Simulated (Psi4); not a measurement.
**One shape, several levels: triplet AlCl**

Wanted: a comparison of 4 runs (U-wB97M-V/aug-cc-pVTZ, UB2PLYP/aug-cc-pVTZ, UBHLYP/aug-cc-pVTZ, UPBE0/aug-cc-pVTZ) of triplet AlCl. 

The results are computed with Psi4 1.11.

13 further runs of the same task are left out: 12 that didn't finish, 1 set aside as unsound or not needed.

**Experimental background.**

For the free AlCl molecule, ultraviolet absorption in laser-ablated gas cooled by helium puts the A¹Π(v′=0) ← X¹Σ⁺(v=0) Q branch of Al³⁵Cl, a peak of overlapping lines, at 38237.4877 ± 0.0005 cm⁻¹ [1]. Laser-induced fluorescence in a cryogenic buffer-gas beam used the same Q transitions, at a nominal wavelength of 261.5 nm [2]. A Dunham fit to the absorption data, which cover only the 0–0 and 1–1 bands, gives a minimum-to-minimum energy Tₑ of 38253.22 ± 0.02 cm⁻¹ [1]. The Q-branch peak lies about 16 cm⁻¹ below this, chiefly because the zero-point energy is smaller in the A state.

For the A state, the fit gives harmonic frequencies ωₑ of 452.54 ± 0.05 cm⁻¹ (Al³⁵Cl) and 447.19 ± 0.05 cm⁻¹ (Al³⁷Cl) [1]; anharmonicity puts the fundamentals about 11 cm⁻¹ lower. The rotational constants Bₑ are 0.24535 ± 0.00002 and 0.23958 ± 0.00002 cm⁻¹, respectively [1]. The equilibrium bond length is reported as 2.1220 Å [1], but Bₑ implies a bond about 0.002 Å longer, so the third decimal is doubtful.

For the a³Π₁ state, two experimental Tₑ values quoted from earlier work are 24593.84 and 24855.46 cm⁻¹ [1]. Their difference is close to the zero-point energy of the triplet state, so the higher value may refer to its v=0 level, counted from the ground-state minimum, rather than to its own minimum. The same two experiments give a³Π₁–a³Π₀ splittings of 65.84 and 62.36 cm⁻¹, and a³Π₂–a³Π₁ splittings of 64.16 and 64.29 cm⁻¹ [1]; the spread is thus much larger for the lower interval.

Sources

[1] "Spectroscopy on the $A^1\Pi \leftarrow X^1\Sigma^+$ Transition of Buffer-Gas Cooled AlCl" (2021, arXiv:2105.01211)
[2] "Low Duty Cycle Pulsed UV Technique for Spectroscopy of Aluminum Monochloride" (2024, arXiv:2406.03483)

The runs below aren't set against these values.

### Step 1. The system as given

The species is AlCl (2 atoms), meant as a triplet with charge 0. As SMILES of the parent species, `[Al][Cl]`. The bond length is the one measured for the parent species. That shape belongs to the parent species and isn't relaxed for this state.

Bond lengths: Al1–Cl2 2.130 Å.

### Step 2. A single-point energy at U-wB97M-V/aug-cc-pVTZ (run 1)

Contents of alcl.xyz:

```xyz
2
AlCl
Al     0.000000     0.000000     0.000000
Cl     0.000000     0.000000     2.130113
```

Contents of alcl.py:

```python
import psi4

psi4.set_memory(1600000000)
psi4.set_num_threads(1)
psi4.core.set_output_file('output.dat', False)

with open('alcl.xyz') as f:
    atoms = ''.join(f.readlines()[2:])
m = psi4.geometry('0 3\n' + atoms + 'symmetry c1')

psi4.set_options({
    'basis': 'aug-cc-pVTZ',
    'reference': 'uks',
    'puream': True,
    'e_convergence': 1e-09,
    'd_convergence': 1e-08,
    'scf_type': 'pk',
    'dft_radial_points': 99,
    'dft_spherical_points': 590,
    'maxiter': 100,
})

e_tot, wfn = psi4.energy('wb97m-v', return_wfn=True)
print(f'total energy {e_tot:.8f} hartree = {e_tot * 27.211386:.5f} eV')
for k, v in sorted(psi4.core.scalar_variables().items()):
    print(f'{k:45s} {v:18.10f}')
```

Started as:

```sh
$ python alcl.py
```

output.dat:

```text
[...]
  Running in c1 symmetry.
[...]
  Nuclear repulsion =   54.902328448335837
[...]
  Multiplicity = 3
[...]
  Nalpha       = 16
  Nbeta        = 14
[...]
    Number of basis functions: 100
[...]
   @UKS iter   1:  -702.52681578882516   -3.66819e-01   2.68108e-03 DIIS/ADIIS
[...]
   @UKS iter  11:  -702.56088813148949   -2.55795e-11   4.63895e-09 DIIS
[...]
   @S^2 Observed:                2.001322146E+00
[...]
  @UKS Final Energy:  -702.56088813148949
   => Energetics <=
    Nuclear Repulsion Energy =             54.9023284483358367
    One-Electron Energy =               -1081.3305535884094297
    Two-Electron Energy =                 359.7625940566169902
    DFT Exchange-Correlation Energy =     -36.0218169029937840
    Empirical Dispersion Energy =           0.0000000000000000
    VV10 Nonlocal Energy =                  0.1265598549610175
    Total Energy =                       -702.5608881314894916
[...]
 Multipole Moments:
 ------------------------------------------------------------------------------------
     Multipole            Electronic (a.u.)      Nuclear  (a.u.)        Total (a.u.)
 ------------------------------------------------------------------------------------
 L = 1.  Multiply by 2.5417464519 to convert [e a0] to [Debye]
 Dipole X            :         -0.0000000            0.0000000           -0.0000000
 Dipole Y            :         -0.0000000            0.0000000           -0.0000000
 Dipole Z            :         -0.9383878            0.2658241           -0.6725637
 Magnitude           :                                                    0.6725637
[...]
```

On the terminal:

```text
total energy -702.56088813 hartree = -19117.65552 eV
CURRENT ENERGY                                   -702.5608881315
CURRENT REFERENCE ENERGY                         -702.5608881315
DD SOLVATION ENERGY                                 0.0000000000
DFT FUNCTIONAL TOTAL ENERGY                      -702.5608881315
DFT TOTAL ENERGY                                 -702.5608881315
DFT VV10 ENERGY                                     0.1265598550
DFT XC ENERGY                                     -36.0218169030
GRID ELECTRONS ALPHA                               15.9999999104
GRID ELECTRONS BETA                                13.9999999077
GRID ELECTRONS TOTAL                               29.9999998182
NUCLEAR REPULSION ENERGY                           54.9023284483
ONE-ELECTRON ENERGY                             -1081.3305535884
PCM POLARIZATION ENERGY                             0.0000000000
PE ENERGY                                           0.0000000000
SCF ITERATION ENERGY                             -702.5608881315
SCF ITERATIONS                                     11.0000000000
SCF TOTAL ENERGY                                 -702.5608881315
TWO-ELECTRON ENERGY                               359.7625940566
XC GRID RADIAL POINTS                              99.0000000000
XC GRID SPHERICAL POINTS                          590.0000000000
XC GRID TOTAL POINTS                           114969.0000000000
```

It took 1.8 min on 1 thread of Intel Xeon at 2.50GHz (Skylake/Cascade Lake), shared host; peak memory 0.96 GiB.

### Step 3. A single-point energy at UB2PLYP/aug-cc-pVTZ (density fitting for correlation) (run 2)

Contents of input.json:

```json
{
 "schema_name": "qcschema_input",
 "schema_version": 1,
 "molecule": {
  "schema_name": "qcschema_molecule",
  "schema_version": 2,
  "symbols": ["Al", "Cl"],
  "geometry": [0.0, 0.0, 0.0, 0.0, 0.0, 4.02533018],
  "molecular_charge": 0,
  "molecular_multiplicity": 3,
  "fix_symmetry": "c1"
 },
 "driver": "energy",
 "model": {
  "method": "b2plyp",
  "basis": "aug-cc-pVTZ"
 },
 "keywords": {
  "reference": "uks",
  "puream": true,
  "e_convergence": 1e-09,
  "d_convergence": 1e-08,
  "scf_type": "pk",
  "dft_radial_points": 99,
  "dft_spherical_points": 590,
  "num_frozen_docc": 10,
  "maxiter": 100
 }
}
```

Started as:

```sh
$ psi4 --qcschema input.json -n 1 --memory 1600MB
```

stdout:

```text
[...]
  Running in c1 symmetry.
[...]
  Nuclear repulsion =   54.902328533953948
[...]
  Multiplicity = 3
[...]
  Nalpha       = 16
  Nbeta        = 14
[...]
    Number of basis functions: 100
[...]
   @UKS iter   1:  -702.25112480037069   -3.17080e-01   2.68734e-03 ADIIS/DIIS
[...]
   @UKS iter  10:  -702.28829633529688   -1.31877e-11   6.64800e-09 DIIS
[...]
   @S^2 Observed:                2.002407556E+00
[...]
  @UKS Final Energy:  -702.28829633529688
   => Energetics <=
    Nuclear Repulsion Energy =             54.9023285339539484
    One-Electron Energy =               -1081.4827816772929054
    Two-Electron Energy =                 346.6404419181920389
    DFT Exchange-Correlation Energy =     -22.3482851101499094
    Empirical Dispersion Energy =           0.0000000000000000
    VV10 Nonlocal Energy =                  0.0000000000000000
    Total Energy =                       -702.2882963352968773
[...]
 Multipole Moments:
 ------------------------------------------------------------------------------------
     Multipole            Electronic (a.u.)      Nuclear  (a.u.)        Total (a.u.)
 ------------------------------------------------------------------------------------
 L = 1.  Multiply by 2.5417464519 to convert [e a0] to [Debye]
 Dipole X            :          0.0000000            0.0000000            0.0000000
 Dipole Y            :         -0.0000000            0.0000000           -0.0000000
 Dipole Z            :         -1.0110705            0.2658241           -0.7452464
 Magnitude           :                                                    0.7452464
[...]
```

The result, in JSON:

```text
{
 "driver": "energy",
 "model": {
  "method": "b2plyp",
  "basis": "aug-cc-pVTZ"
 },
 "success": true,
 "return_result": -702.361860853368,
 "properties": {
  "calcinfo_nbasis": 100,
  "calcinfo_nmo": 100,
  "calcinfo_nalpha": 16,
  "calcinfo_nbeta": 14,
  "calcinfo_natom": 2,
  "nuclear_repulsion_energy": 54.90232853395395,
  "return_energy": -702.361860853368,
  "scf_one_electron_energy": -1081.482781677293,
  "scf_two_electron_energy": 346.64044191819204,
  "scf_xc_energy": -22.34828511014991,
  "scf_dipole_moment": [2.7302472787639767e-15, -4.78993307966602e-15, -0.7452463609174895],
  "scf_total_energy": -702.2882963352969,
  "scf_iterations": 10
 }
}
```

Wall time 36 s (1 thread of Intel Xeon at 2.50GHz (Skylake/Cascade Lake), shared host); peak memory 0.91 GiB.

Run 3 isn't shown in full; the table further down has it.

### Step 4. The energy at UPBE0/aug-cc-pVTZ (run 4)

alcl.xyz is that of step 2.

Contents of alcl_ase.py:

```python
import numpy as np
from ase.calculators.psi4 import Psi4
from ase.io import read

atoms = read('alcl.xyz')
calc = Psi4(atoms=atoms, method='pbe0', basis='aug-cc-pVTZ', memory='1600MB', num_threads=1, charge=0, multiplicity=3, label='psi4-calc', reference='uks')
calc.psi4.set_options({'puream': True, 'e_convergence': 1e-09, 'd_convergence': 1e-08, 'scf_type': 'pk', 'dft_radial_points': 99, 'dft_spherical_points': 590, 'maxiter': 100})
atoms.calc = calc

print(f'energy: {atoms.get_potential_energy():.6f} eV')
```

Started as:

```sh
$ python alcl_ase.py
```

psi4-calc.dat:

```text
[...]
  Running in c1 symmetry.
[...]
  Nuclear repulsion =   54.902328448335837
[...]
  Multiplicity = 3
[...]
  Nalpha       = 16
  Nbeta        = 14
[...]
    Number of basis functions: 100
[...]
   @UKS iter   1:  -702.29663995227247   -2.31969e-01   3.14839e-03 ADIIS/DIIS
[...]
   @UKS iter  10:  -702.34387485166758   -5.34328e-12   5.32366e-09 DIIS
[...]
   @S^2 Observed:                2.001787736E+00
[...]
  @UKS Final Energy:  -702.34387485166758
   => Energetics <=
    Nuclear Repulsion Energy =             54.9023284483358367
    One-Electron Energy =               -1081.4266173995752069
    Two-Electron Energy =                 359.3689066328333865
    DFT Exchange-Correlation Energy =     -35.1884925332614884
    Empirical Dispersion Energy =           0.0000000000000000
    VV10 Nonlocal Energy =                  0.0000000000000000
    Total Energy =                       -702.3438748516675787
[...]
 Multipole Moments:
 ------------------------------------------------------------------------------------
     Multipole            Electronic (a.u.)      Nuclear  (a.u.)        Total (a.u.)
 ------------------------------------------------------------------------------------
 L = 1.  Multiply by 2.5417464519 to convert [e a0] to [Debye]
 Dipole X            :         -0.0000000            0.0000000           -0.0000000
 Dipole Y            :         -0.0000000            0.0000000           -0.0000000
 Dipole Z            :         -0.9368584            0.2658241           -0.6710343
 Magnitude           :                                                    0.6710343
[...]
```

The script printed:

```text
energy: -19111.750300 eV
```

Wall time 41 s (1 thread of Intel Xeon at 2.50GHz (Skylake/Cascade Lake), shared host); peak memory 0.94 GiB.

### Step 5. Overview of the runs

```csv
run,level,frozen core orbitals,fitting correlation,energy (Eh),dipole moment (D),HOMO energy (eV),LUMO energy (eV),wall time
1,U-wB97M-V/aug-cc-pVTZ,0,–,-702.560888,1.71,-5.64,-2.89,1.8 min
2,UB2PLYP/aug-cc-pVTZ (density fitting for correlation),10,density fitting,-702.361861,–,-5.04,-3.37,36 s
3,UBHLYP/aug-cc-pVTZ,0,–,-702.609403,1.91,-4.97,-3.93,41 s
4,UPBE0/aug-cc-pVTZ,0,–,-702.343875,1.71,-4.31,–,41 s
```

### Step 6. Summary of results

| quantity | value |
| --- | --- |
| run 4: total energy | -702.34387 Eh |
| run 4: dipole moment | 1.71 D |
| run 4: HOMO energy (highest over α and β) | -4.31 eV |
| run 4: ⟨S²⟩ | 2.002 |

Over runs 1, 3, 4 the dipole moment (its size) runs from 1.71 D (UPBE0/aug-cc-pVTZ) to 1.91 D (UBHLYP/aug-cc-pVTZ). Totals of different functionals can't be ranked against each other. All runs together took 3.8 min, the longest 1.8 min.
